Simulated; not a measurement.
# AlBH2 (singlet): the correlation ladder, cc-pVDZ, part 2 of 2

Gaussian basis; cc-pVDZ, core rule «outside noble gas», up to 6 orbitals frozen. The steps go on from the part before.

## (9) CCSDTQ on RHF

Contents of in.yaml:

```yaml
crystal:
  periodic: [false, false, false]
  atoms:
    - {symbol: B, position_ang: [0.000000, 0.000000, 1.051329]}
    - {symbol: Al, position_ang: [0.000000, 0.000000, -0.857484]}
    - {symbol: H, position_ang: [0.000000, 0.000000, 2.234417]}
    - {symbol: H, position_ang: [0.000000, 0.000000, -2.428262]}
basis:
  gaussian: {orbitals: cc-pVDZ}
magnetization: {spin_polarized: false}
correlation: {method: ccsdtq, electrons: outside_noble_gas}
```

On the command line:

```bash
> dft run in.yaml --threads 2 --pin off --events-out ev --progress --plain --max-ram 16896MiB --backend cuda --devices 0, --max-vram 18GiB
```

The program printed (excerpt; [...] marks lines left out):

```text
Functional definition: HF
  name "HF"
  cite "Fock, Z. Phys. 61, 126 (1930) doi:10.1007/BF01340294"
  parent pbe
[...]
743 factors; integrals over basis functions are off by at most 1.7e-7 eV
[...]
mean field -7281.94458190 eV, -267.6065275055 hartree, gradient 1.5e-6 eV, S^2 0.000000; 2 other end points of the search recorded, 0 dependent functions left out; unrestricted orbitals would lower it
6 core orbitals not correlated: weight in the atoms' cores, before any rotation towards them, 1.000 or more for the frozen orbitals, at most 0.000 for the correlated occupied ones
reference -7281.94458190 eV, -267.6065275055 hartree; 4, 4 occupied and 32, 32 virtual orbitals, 743 factors
second order -3.57550885 eV of doubles, -0.00000000 eV of singles
cycle   1  -4.20623286 eV  change   -6.3e-1 eV  update   8.5e-2
[...]
cycle  25  -4.87578556 eV  change    3.5e-7 eV  update   9.7e-7
WARN: these amplitudes may be one of several solutions (largest doubles amplitude 0.89, level shift 0.00 eV)
Total energy: -7286.82036746 eV, -267.7857093198 hartree
```

Wall time 4 s (1 × H100 (card shared with other runs) with 2 threads of AMD EPYC 7R13, shared host); peak host memory 0.85 GiB.

From the report: correlation -4.8758 eV; T1 0.017; largest double amplitude 0.89. The report flags that the cluster equations may have other roots.

## (10) CCSDTQ on UHF

in.yaml, as its differences from that of step 9:

```diff
@@ -9,3 +9,3 @@
   gaussian: {orbitals: cc-pVDZ}
-magnetization: {spin_polarized: false}
+magnetization: {spin_polarized: true, initial_magnetization: 0}
 correlation: {method: ccsdtq, electrons: outside_noble_gas}
```

Launched as before.

The program printed (excerpt; [...] marks lines left out):

```text
Functional definition: HF
  name "HF"
  cite "Fock, Z. Phys. 61, 126 (1930) doi:10.1007/BF01340294"
  parent pbe
[...]
743 factors; integrals over basis functions are off by at most 1.7e-7 eV
[...]
mean field -7282.84346154 eV, -267.6395607230 hartree, gradient 2.0e-6 eV, S^2 1.012418; 18 other end points of the search recorded, 0 dependent functions left out
determinant -7282.84346154 eV, -267.6395607230 hartree, with singles and doubles -7286.96836342 eV, -267.7911480711 hartree
determinant -7281.97765701 eV, -267.6077429932 hartree, with singles and doubles -7286.45338602 eV, -267.7722230007 hartree
determinant -7281.94458190 eV, -267.6065275055 hartree, with singles and doubles -7286.46504820 eV, -267.7726515780 hartree
determinant -7279.68950543 eV, -267.5236549737 hartree, with singles and doubles -7283.77024111 eV, -267.6736192441 hartree
determinant -7282.84346154 eV, -267.6395607230 hartree, with singles and doubles -7286.97888426 eV, -267.7915347048 hartree
determinant -7281.97765701 eV, -267.6077429932 hartree, with singles and doubles -7286.46051354 eV, -267.7724849321 hartree
determinant -7281.94458190 eV, -267.6065275055 hartree, with singles and doubles -7286.47149467 eV, -267.7728884812 hartree
6 core orbitals not correlated: weight in the atoms' cores, before any rotation towards them, 1.000 or more for the frozen orbitals, at most 0.000 for the correlated occupied ones
reference -7282.84346154 eV, -267.6395607230 hartree; 4, 4 occupied and 32, 32 virtual orbitals, 743 factors
second order -3.23403645 eV of doubles, -0.00000000 eV of singles
cycle   1  -3.84291136 eV  change   -6.1e-1 eV  update   7.7e-2
[...]
cycle  24  -4.55783381 eV  change   -1.3e-7 eV  update   6.4e-7
WARN: the results are in doubt because among natural orbitals full CI differs from the method by +0.678 eV
Total energy: -7287.40129535 eV, -267.8070580261 hartree
In doubt: among natural orbitals full CI differs from the method by +0.678 eV
```

Run time: 33 s. Hardware: 1 × H100 (card shared with other runs) with 2 threads of AMD EPYC 7R13, shared host; peak host memory 0.87 GiB.

From the report: ⟨S²⟩ of the determinant 1.012 (pure singlet: 0.00); correlation -4.5578 eV; T1 0.016; largest double amplitude 0.80. The determinant is far from a pure spin state, so its energy mixes those of several spin states (harmless only where they are near-degenerate, as at dissociation). Mind the lines of doubt at the end of the log.

## (11) CASSCF and MRCISD+Q, 8 electrons in 10 orbitals

in.yaml, as its differences from that of step 10:

```diff
@@ -9,3 +9,2 @@
   gaussian: {orbitals: cc-pVDZ}
-magnetization: {spin_polarized: true, initial_magnetization: 0}
-correlation: {method: ccsdtq, electrons: outside_noble_gas}
+correlation: {method: fic_mrcisd_q, electrons: outside_noble_gas, active_space: {window: {electrons: 8, orbitals: 10}, shells: [{species: Al, l: s, shell: 3}, {species: Al, l: p, shell: 3}, {species: B, l: s, shell: 2}, {species: B, l: p, shell: 2}, {species: H, l: s, shell: 1}]}}
```

Launched as before.

The program printed (excerpt; [...] marks lines left out):

```text
Functional definition: HF
  name "HF"
  cite "Fock, Z. Phys. 61, 126 (1930) doi:10.1007/BF01340294"
  parent pbe
[...]
743 factors; integrals over basis functions are off by at most 1.7e-7 eV
[...]
mean field -7281.94458190 eV, -267.6065275055 hartree, gradient 1.5e-6 eV, S^2 0.000000; 2 other end points of the search recorded, 0 dependent functions left out; unrestricted orbitals would lower it
reference -7281.94458190 eV, -267.6065275055 hartree; 10, 10 occupied and 32, 32 virtual orbitals, 743 factors
state -7284.37346096 eV, -267.6957871644 hartree
contracted CI cycle   1: correlation 0.00000000 eV, 0.0000000000 hartree, residual 1.09e1 eV
contracted CI cycle   2: correlation -2.22072492 eV, -0.0816101354 hartree, residual 2.34e0 eV
contracted CI cycle   3: correlation -2.31968712 eV, -0.0852469292 hartree, residual 4.87e-1 eV
[...]
contracted CI cycle   8: correlation -2.32395176 eV, -0.0854036521 hartree, residual 3.89e-4 eV
contracted CI cycle   1: correlation 0.00000000 eV, 0.0000000000 hartree, residual 1.09e1 eV
contracted CI cycle   2: correlation -2.22072492 eV, -0.0816101354 hartree, residual 2.34e0 eV
contracted CI cycle   3: correlation -2.31968712 eV, -0.0852469292 hartree, residual 4.87e-1 eV
contracted CI cycle   4: correlation -2.32371835 eV, -0.0853950745 hartree, residual 1.14e-1 eV
contracted CI cycle   5: correlation -2.32393906 eV, -0.0854031854 hartree, residual 2.64e-2 eV
contracted CI cycle   6: correlation -2.32395104 eV, -0.0854036256 hartree, residual 6.45e-3 eV
contracted CI cycle   7: correlation -2.32395172 eV, -0.0854036506 hartree, residual 1.53e-3 eV
contracted CI cycle   8: correlation -2.32395176 eV, -0.0854036521 hartree, residual 3.89e-4 eV
state -7284.37346096 eV, -267.6957871644 hartree; corrected -7286.82726254 eV, -267.7859627095 hartree
Total energy: -7286.82726254 eV, -267.7859627095 hartree
Checks for a lower state left out: starts, orbital_swaps
```

Run time: 15 s. Hardware: 1 × H100 (card shared with other runs) with 2 threads of AMD EPYC 7R13, shared host; peak host memory 0.89 GiB.

From the report: 11,124 determinants; active occupations 1.98, 1.97, 1.96, 0.96, 0.96, 0.05, 0.04, 0.04, 0.02, 0.01.

## (12) CASSCF and NEVPT2, 8 electrons in 10 orbitals

Contents of in.yaml:

```yaml
crystal:
  periodic: [false, false, false]
  atoms:
    - {symbol: B, position_ang: [0.000000, 0.000000, 1.051329]}
    - {symbol: Al, position_ang: [0.000000, 0.000000, -0.857484]}
    - {symbol: H, position_ang: [0.000000, 0.000000, 2.234417]}
    - {symbol: H, position_ang: [0.000000, 0.000000, -2.428262]}
basis:
  gaussian: {orbitals: cc-pVDZ}
correlation: {method: sc_nevpt2, electrons: outside_noble_gas, active_space: {window: {electrons: 8, orbitals: 10}, shells: [{species: Al, l: s, shell: 3}, {species: Al, l: p, shell: 3}, {species: B, l: s, shell: 2}, {species: B, l: p, shell: 2}, {species: H, l: s, shell: 1}]}}
```

On the command line:

```bash
> dft run in.yaml --threads 1 --pin off --events-out ev --progress --plain --max-ram 2816MiB --backend cpu
```

The program printed:

```text
Functional definition: HF
  name "HF"
  cite "Fock, Z. Phys. 61, 126 (1930) doi:10.1007/BF01340294"
  parent pbe
  exchange = exact_x
  correlation = 0
743 factors; integrals over basis functions are off by at most 1.7e-7 eV
mean field evaluation 1: about -7281.0196 eV, gradient 1.2e1 eV
mean field evaluation 2: about -7281.0202 eV, gradient 1.2e1 eV
mean field evaluation 4: about -7281.9304 eV, gradient 1.4e0 eV
mean field evaluation 8: about -7281.9446 eV, gradient 1.0e-3 eV
mean field evaluation 16: about -7281.9446 eV, gradient 2.1e-4 eV
mean field -7281.94458190 eV, -267.6065275055 hartree, gradient 1.5e-6 eV, S^2 0.000000; 2 other end points of the search recorded, 0 dependent functions left out; unrestricted orbitals would lower it
reference -7281.94458190 eV, -267.6065275055 hartree; 10, 10 occupied and 32, 32 virtual orbitals, 743 factors
state -7284.37346096 eV, -267.6957871644 hartree
state -7284.37346096 eV, -267.6957871644 hartree; corrected -7286.13350314 eV, -267.7604675217 hartree
Total energy: -7286.13350314 eV, -267.7604675217 hartree
Checks for a lower state left out: starts, orbital_swaps
```

It took 7.5 s on 1 thread of AMD EPYC 7R13, shared host.

From the report: 10,928 determinants; active occupations 1.98, 1.97, 1.96, 0.96, 0.96, 0.05, 0.04, 0.04, 0.02, 0.01.

## (13) How many determinants matter

Natural occupations of the CASSCF valence state about the gap (report; correlated orbitals 1 to 10): 1.977, 1.974, 1.958, 0.965, 0.965, 0.047, 0.042, 0.042, 0.019, 0.013. The count of effectively unpaired electrons, Σ n²(2 − n)², is 2.03; a single determinant of this spin has 0.

## (14) The ladder

No level here is safe as a reference; RCCSDT(Q) serves as a yardstick only. Rows without a time come out of other runs: HF, MP2 and CCSD of CCSD(T), CCSDT of CCSDT(Q), CASSCF and MRCISD of the multireference runs.

Differences are taken before rounding.

| method | energy from the lowest RHF (kcal/mol) | from RCCSDT(Q) (kcal/mol) | time |
| --- | --- | --- | --- |
| RHF | 0.00 | +112.56 |  |
| UHF | -20.73 | +91.83 |  |
| RMP2 | -82.45 | +30.11 |  |
| UMP2 | -95.31 | +17.25 |  |
| CISD | -96.63 | +15.93 | 0.89 s |
| RCCSD | -104.39 | +8.17 |  |
| UCCSD | -116.09 | -3.53 |  |
| RCCSD(T) | -108.38 | +4.18 | 0.49 s |
| UCCSD(T) | -119.94 | -7.38 | 7 s |
| BCCD(T) | -108.37 | +4.19 | 0.85 s |
| RCCSDT | -111.25 | +1.31 |  |
| UCCSDT | -124.54 | -11.98 |  |
| RCCSDT(Q) | -112.56 | 0 | 3 s |
| UCCSDT(Q) | -125.96 | -13.40 | 20 s |
| RCCSDTQ | -112.44 | +0.12 | 4 s (GPU) |
| UCCSDTQ | -125.84 | -13.27 | 33 s (GPU) |
| CASSCF valence | -56.01 | +56.55 |  |
| NEVPT2 valence | -96.60 | +15.96 | 7.5 s |
| MRCISD valence | -109.60 | +2.96 |  |
| MRCISD+Q valence | -112.60 | -0.04 | 15 s (GPU) |

Some runs used a GPU and others CPU threads alone; cost is compared among the CPU runs only.

Among the levels timed on like hardware and quicker than the yardstick, those that no quicker one beats, quickest first: RCCSD(T) (0.49 s, +4.18 kcal/mol).

The program flags UCCSD(T), RCCSDT(Q), UCCSDT(Q), RCCSDTQ, UCCSDTQ as in doubt (see the logs), so the zero of the table is itself unsure.

## (15) What came out

The summary covers parts 1 to 2.

```
                       quantity            value
 RCCSDT(Q) below the RHF energy       -4.8811 eV
            RMP2 from RCCSDT(Q)  +30.11 kcal/mol
            UMP2 from RCCSDT(Q)  +17.25 kcal/mol
           RCCSD from RCCSDT(Q)   +8.17 kcal/mol
        RCCSD(T) from RCCSDT(Q)   +4.18 kcal/mol
        UCCSD(T) from RCCSDT(Q)   -7.38 kcal/mol
       UCCSDT(Q) from RCCSDT(Q)  -13.40 kcal/mol
  NEVPT2 valence from RCCSDT(Q)  +15.96 kcal/mol
MRCISD+Q valence from RCCSDT(Q)   -0.04 kcal/mol
                  T1 diagnostic            0.017
 effectively unpaired electrons             2.03
```

RCCSD(T) lands +4.18 kcal/mol from the yardstick (3.7 % of the correlation energy). CCSD(T) misses by +4.18 kcal/mol on the restricted determinant and by -7.38 kcal/mol on the unrestricted one; the two need not hold the same state or core. With 2.0 effectively unpaired electrons against 0 the state is strongly multireference. Warnings: restricted reference is unstable; spin contamination.
